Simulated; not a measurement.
**Heat-confining layers**

When phonons scatter at every half wavelength, the thermal conductivity falls to a floor that sound speeds and atom density alone fix.

The reference row is SiO2 (P3₁21, hP9). High-temperature limit of the Cahill–Pohl model. A layer 20 nm thick carries 2 GW/m².

### Data

Where the numbers come from: v_l, v_t, Young's modulus: r²SCAN, elastic tensor, Hill average; volume per atom: r²SCAN, relaxed cell; gap: r²SCAN.

Model: κ_min = k_B n^(2/3)(v_l + 2v_t)/2.48 = 0.5567 (v_l + 2v_t)/V^(2/3); drop = flux × thickness/κ_min; relative value = κ_min/κ_min,ref.

```tsv
crystal	v_l (km/s)	v_t (km/s)	V (Å³/atom)	Young's modulus (GPa)	E_g (eV)	measured κ near 300 K (W/(m·K))	κ_min (W/(m·K))	temperature drop (K)	κ_min (relative)
ZnO (wurtzite)	6.00	2.71	11.81	115	1.24	60	1.226	33	0.84
CuI (zinc blende)	3.35	1.65	27.31	42.2	1.67	–	0.408	98	0.28
GaN (zinc blende)	7.53	4.29	11.37	284	2.17	–	1.774	23	1.21
BP (zinc blende)	11.62	7.65	11.67	389	1.41	–	2.913	14	1.99
SiO2 (P3₁21, hP9), reference	6.07	4.09	12.62	95.7	6.60	–	1.464	27	1.00
BaHfO3 (cubic perovskite)	6.18	3.63	14.58	270	4.19	–	1.254	32	0.86
BAs (zinc blende)	7.89	5.13	13.69	311	1.37	–	1.766	23	1.21
SiO2 (P3₂21, hP9)	6.07	4.09	12.62	95.7	6.60	–	1.464	27	1.00
CdS (zinc blende)	4.20	1.90	25.38	46.8	1.54	–	0.516	78	0.35
cubic BN	16.29	10.73	5.88	901	5.00	760	6.451	6.2	4.41
```

The two SiO2 rows are the left- and right-handed forms of α-quartz, mirror images whose values here are equal by symmetry. Runs started from generated or typed cells: ZnO; CuI; GaN; BP; BaHfO3; BAs; CdS; cubic BN. Over 15 meV/atom above the lowest phase of their formula at hand: cubic BN (60 meV/atom, r²SCAN without a dispersion term, against layered BN). Spin–orbit coupling is left out unless named; in separate runs it moves the gap by CuI −0.15 eV (r²SCAN), BaHfO3 −0.09 eV (r²SCAN), BAs −0.07 eV (r²SCAN); it moves the gap of GaN, CdS by under 0.05 eV.

### Worked example

Arithmetic for cubic BN:

κ_min = 0.5567 × (16.29 + 2 × 10.73)/5.88^(2/3) = 6.451 W/(m·K); temperature drop: 2 GW/m² × 20 nm/6.451 = 6.2 K; relative κ_min: 6.451/1.464 = 4.41.

The steps for SiO2 (P3₁21, hP9):

κ_min = 0.5567 × (6.07 + 2 × 4.09)/12.62^(2/3) = 1.464 W/(m·K); temperature drop: 2 GW/m² × 20 nm/1.464 = 27 K.

### Result

Ranking by relative κ_min, lowest first: CuI (0.28 ± 0.0062), CdS (0.35 ± 0.0078), ZnO (0.84 ± 0.019) ≈ BaHfO3 (0.86 ± 0.019), SiO2 (P3₁21, hP9) (1.00 ± 0.022) ≈ SiO2 (P3₂21, hP9) (1.00 ± 0.022), GaN (1.21 ± 0.027) ≈ BAs (1.21 ± 0.027), BP (1.99 ± 0.045), cubic BN (4.41 ± 0.099). The ± follows from allowances picked for this note (v_l 3 %, v_t 3 %, volume per atom 1 %), carried to first order and added in quadrature, each row's own inputs moving alone; ≈ joins neighbours closer than their two ± added in quadrature. On this figure 4 of 9 candidates do clearly better than the reference.

κ_min rises with Young's modulus in these rows (rank correlation 0.89 over 10 rows). The usual reason: stiff bonds mean fast sound. κ_min falls with volume per atom in these rows (rank correlation −0.83 over 10 rows). The usual reason: large atoms bring long, soft bonds and fewer oscillators per volume.

### Caveats

κ_min estimates the floor for disordered forms near or above the Debye temperature; it is no prediction for the crystal, which as a rule conducts more, and far more where bonds are stiff. Only crystals with gaps over 1.2 eV at this level were drawn, so that electrons carry little heat when undoped. Where several phases of a formula are at hand, those over 0.1 eV/atom above the lowest were not drawn (by r²SCAN where it compared them, else by the largest value; a layered or molecular lowest phase counts only with a dispersion term); other phases could lie lower still. Crystals of Pb, Bi, Tl or Hg, those whose gap spin–orbit coupling moves by over 0.3 eV, and those of Te, I or Sb with no such test at hand were not drawn. Values belong to the structures named, which need not be the stable ones; other polymorphs differ. Rows were sampled with a lean to familiar crystals, related or not, whatever their agreement with measurement; tables with many equal figures were not kept. Limits of the draw: no hydrogen; for moduli and speeds, an anisotropy index under 2.5, no layered crystals; no unfamiliar magnets, and cubic perovskites only if shown or known to be stable. As a rule kept out of such tables: 4f compounds, open-shell compounds run without a Hubbard term, cells found unstable in the tests at hand, cells close to a higher symmetry, and runs set to a pressure or over 12 % in volume from the crystal's fullest run. A dash marks a value that is not given here.

A measured value of the kinds listed is shown where the reference table holds a checked lead value of that kind for the structure, not marked there as doubtful, approximate or recalled, whatever its agreement with ours; values from the Materials Project, the COD, web pages and sources after 2024 are not used, and direct gaps only where our runs find the gap direct. Measured values: ZnO κ near 300 K (lattice; room temperature; 300 K), cubic BN κ near 300 K (lattice; room temperature; 300 K), as given in Toher et al. 2017, arXiv:1611.05714. Differences from them hold thermal and zero-point effects unless the basis says static lattice.
